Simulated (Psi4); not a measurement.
**SO2 (sulfur dioxide) at r2SCAN/aug-cc-pVDZ (density fitting, force field UFF)**

Aim: a geometry optimisation of SO2 (sulfur dioxide). 

The calculation is run with Psi4 1.11.

**What is known from experiment.**

In its ground state SO$_2$ is a bent molecule with two equivalent, short S–O bonds of multiple-bond character, whose motions are a symmetric stretch $\nu_1$, a bend $\nu_2$ and an antisymmetric stretch $\nu_3$.

For the ground state, FTIR absorption of 1000 µL/L SO$_2$ in SF$_6$ at about atmospheric pressure has its characteristic peak at $1360$ cm$^{-1}$ [2]. The source calls this the symmetrical stretch [2], but the position is that of $\nu_3$; $\nu_1$ lies well below it. The monomer in its stable site in solid argon at 10 K has $\nu_3$ at $1355.0$ cm$^{-1}$ [3], and the small difference may come from the matrix.

Most of the values here are for the excited $\tilde{C}\,^1B_2$ state. Its 0–0 origin, from rotationally resolved UV spectra of earlier work, is $42573.450 \pm 0.004$ cm$^{-1}$ (uncertainties for this state are $2\sigma$) [1]. This origin includes the change in zero-point energy, which puts it roughly 700 cm$^{-1}$ below the difference between the potential minima. The same earlier work gives $\nu_2 = 377.483 \pm 0.004$ cm$^{-1}$, and a Coriolis-deperturbed fit based on earlier data gives $\nu_1 = 960.047 \pm 0.019$ cm$^{-1}$ [1].

IR-UV double resonance fluorescence in a supersonic jet places the $\nu_3$ fundamental at $212.576 \pm 0.006$ cm$^{-1}$ and the deperturbed levels $(0,0,3)$ and $(0,0,5)$ at $890.943 \pm 0.011$ and $1595.795 \pm 0.013$ cm$^{-1}$ [1]. The step from one to three quanta is thus 678 cm$^{-1}$, more than three times the fundamental, so no harmonic ladder describes this mode. Combination levels include $(0,1,1)$ at $582.196 \pm 0.010$ cm$^{-1}$, also deperturbed, and $(1,0,1)$ at $1261.311 \pm 0.007$ cm$^{-1}$ [1].

The effective rotational constants of the $\tilde{C}$ zero-point level, again from earlier work, are $A = 1.15050 \pm 0.00009$, $B = 0.34751 \pm 0.00005$ and $C = 0.26537 \pm 0.00004$ cm$^{-1}$ [1]. With one quantum of $\nu_3$ they become $1.1474 \pm 0.0016$, $0.3444 \pm 0.0005$ and $0.2614 \pm 0.0004$ cm$^{-1}$ [1].

In the absorption band between 190 and 220 nm, trace SO$_2$ in SF$_6$ has a peak at $205.79$ nm, located from the common zero of first-derivative spectra taken with an excimer lamp [4]. It is a single vibronic feature and not a vertical excitation energy.

Double ionisation of an effusive jet by $40.81$ eV photons, followed by electron and ion coincidences, yields O$_2^+$ + S$^+$ with an onset at about $35.3$ eV and peak intensity at about $36.2$ eV [5]. The channel arises from dication states in the region of $^3B_1$, $^1B_1$ and $^1B_2$, and its onset is well above the thermodynamic threshold for ground-state products [5].

Sources

[1] "Observation of b$_2$ symmetry vibrational levels of the SO$_2$ $\tilde{\mbox{C}}$ $^1$B$_2$ state: Vibrational level staggering, Coriolis interactions, and rotation-vibration constants" (2016, arXiv:1604.06817)
[2] "Electrochemical and Infrared Absorption Spectroscopy Detection of SF6 Decomposition Products" (2017, doi:10.3390/s17112627)
[3] "Structure and IR Spectroscopic Properties of HNCO Complexes with SO2 Isolated in Solid Argon" (2021, doi:10.3390/molecules26216441)
[4] "Application of Excimer Lamp in Quantitative Detection of SF6 Decomposition Component SO2" (2021, doi:10.3390/s21248165)
[5] "Abiotic molecular oxygen production -- ionic pathway from sulphur dioxide" (2021, arXiv:2108.12672)

This is context; the session makes no direct comparison.

## Step 1: The structure to begin with

The species is SO2 (3 atoms), meant as a singlet with charge 0. SMILES: `O=S=O`. Geometry: embedded from SMILES. The run starts from this shape.

Bond lengths: O1–S2 1.346 Å, S2–O3 1.346 Å. Angles: O1–S2–O3 120.0°.

## Step 2: A structure relaxation at r2SCAN/aug-cc-pVDZ (density fitting, force field UFF)

Contents of job.py:

```python
import psi4
from rdkit import Chem
from rdkit.Chem import AllChem

psi4.set_memory(1600000000)
psi4.set_num_threads(1)
psi4.set_output_file('output.dat', False)

rd = Chem.AddHs(Chem.MolFromSmiles('O=S=O'))
AllChem.EmbedMolecule(rd, randomSeed=475)
AllChem.UFFOptimizeMolecule(rd, maxIters=2000)
atoms = '\n'.join(Chem.MolToXYZBlock(rd).splitlines()[2:])
mol = psi4.geometry('0 1\n' + atoms + '\nsymmetry c1')

psi4.set_options({
    'basis': 'aug-cc-pVDZ',
    'geom_maxiter': 60,
})

result, w = psi4.optimize("r2scan", molecule=mol, return_wfn=True)
print('E =', round(result, 9))
mol.save_xyz_file('final.xyz', False)
for k, v in sorted(psi4.core.scalar_variables().items()):
    print(f'{k:45s} {v:18.10f}')
```

Started as:

```
$ python job.py
```

output.dat:

```text
[...]
  Running in c1 symmetry.
[...]
  Nuclear repulsion =  115.203323946533658
[...]
  Multiplicity = 1
[...]
  Nalpha       = 16
  Nbeta        = 16
[...]
    Number of basis functions: 73
[...]
   @DF-RKS iter   1:  -548.19172700698994    6.88516e-01   1.19498e-02 ADIIS/DIIS
[...]
   @DF-RKS iter   8:  -548.52736585480136    0.00000e+00   1.02475e-09 DIIS
[...]
    Orbital Energies [Eh]
    ---------------------
    Doubly Occupied:
       1A    -88.763558     2A    -19.041232     3A    -19.041228
       4A     -8.044613     5A     -5.990418     6A     -5.989906
       7A     -5.984462     8A     -1.100312     9A     -1.013960
      10A     -0.625028    11A     -0.467524    12A     -0.463796
      13A     -0.457539    14A     -0.348086    15A     -0.325239
      16A     -0.305932
[...]
  @DF-RKS Final Energy:  -548.52736585480136
   => Energetics <=
    Nuclear Repulsion Energy =            104.4815318806047344
    One-Electron Energy =                -962.8092254906426888
    Two-Electron Energy =                 352.4911393901253405
    DFT Exchange-Correlation Energy =     -42.6908116348887390
    Empirical Dispersion Energy =           0.0000000000000000
    VV10 Nonlocal Energy =                  0.0000000000000000
    Total Energy =                       -548.5273658548013600
[...]
 Multipole Moments:
 ------------------------------------------------------------------------------------
     Multipole            Electronic (a.u.)      Nuclear  (a.u.)        Total (a.u.)
 ------------------------------------------------------------------------------------
 L = 1.  Multiply by 2.5417464519 to convert [e a0] to [Debye]
 Dipole X            :          0.1485299            0.0013950            0.1499250
 Dipole Y            :          0.6716019            0.0063079            0.6779098
 Dipole Z            :         -0.0000000            0.0000000           -0.0000000
 Magnitude           :                                                    0.6942904
[...]
  -Total Gradient:
     Atom            X                  Y                   Z
    ------   -----------------  -----------------  -----------------
       1        0.000349321136     0.000732849469    -0.000000000000
       2        0.000095264345     0.000431033317     0.000000000000
       3       -0.000007656209     0.000811760549    -0.000000000000
[...]
    Final optimized geometry and variables:
    Molecular point group: c1
    Full point group: Cs
    Geometry (in Angstrom), charge = 0, multiplicity = 1:
    O           -1.324320422331    -0.101100419993     0.000000000000
    S            0.083115857062     0.375821437012     0.000000000000
    O            1.158180986084    -0.650125205077     0.000000000000
[...]
```

Standard output:

```text
Optimizer: Optimization complete!
E = -548.527365855
CURRENT ENERGY                                   -548.5273658548
CURRENT REFERENCE ENERGY                         -548.5273658548
DD SOLVATION ENERGY                                 0.0000000000
DFT FUNCTIONAL TOTAL ENERGY                      -548.5273658548
DFT TOTAL ENERGY                                 -548.5273658548
DFT VV10 ENERGY                                     0.0000000000
DFT XC ENERGY                                     -42.6908116349
GRID ELECTRONS ALPHA                               15.9999997444
GRID ELECTRONS BETA                                15.9999997444
GRID ELECTRONS TOTAL                               31.9999994888
NUCLEAR REPULSION ENERGY                          104.4815318806
ONE-ELECTRON ENERGY                              -962.8092254906
OPTIMIZATION ITERATIONS                             7.0000000000
PCM POLARIZATION ENERGY                             0.0000000000
PE ENERGY                                           0.0000000000
SCF ITERATION ENERGY                             -548.5273658548
SCF ITERATIONS                                      8.0000000000
SCF TOTAL ENERGY                                 -548.5273658548
TWO-ELECTRON ENERGY                               352.4911393901
XC GRID RADIAL POINTS                              75.0000000000
XC GRID SPHERICAL POINTS                          302.0000000000
XC GRID TOTAL POINTS                            66306.0000000000
```

Run time: 24 s. Hardware: 1 thread of Intel Xeon 6975P-C (Granite Rapids), shared host; peak memory 0.69 GiB.

The path in brief:

```
step  energy from the first frame kept (eV)  largest force (eV/Å)
   0                                 0.0000               12.2609
   1                                -1.2047                4.7636
   2                                -1.4638                1.4166
   3                                -1.4942                0.5155
   4                                -1.4988                0.1853
   5                                -1.4996                0.0831
   6                                -1.4998                0.0417
```

After the run. Bond lengths: O1–S2 1.486 Å, S2–O3 1.486 Å. Angles: O1–S2–O3 117.6°.

## Step 3: What came out

At r2SCAN/aug-cc-pVDZ (density fitting, force field UFF):

| quantity | value |
| --- | --- |
| total energy at the end | -548.52737 Eh |
| dipole moment | 1.76 D |
| HOMO energy | -8.32 eV |
| LUMO energy | -4.86 eV |
| HOMO–LUMO gap | 3.47 eV |

In words: At the final geometry: Bond lengths: O1–S2 1.486 Å, S2–O3 1.486 Å. Angles: O1–S2–O3 117.6°. The optimisation took 7 steps and changed the energy by -1.500 eV.
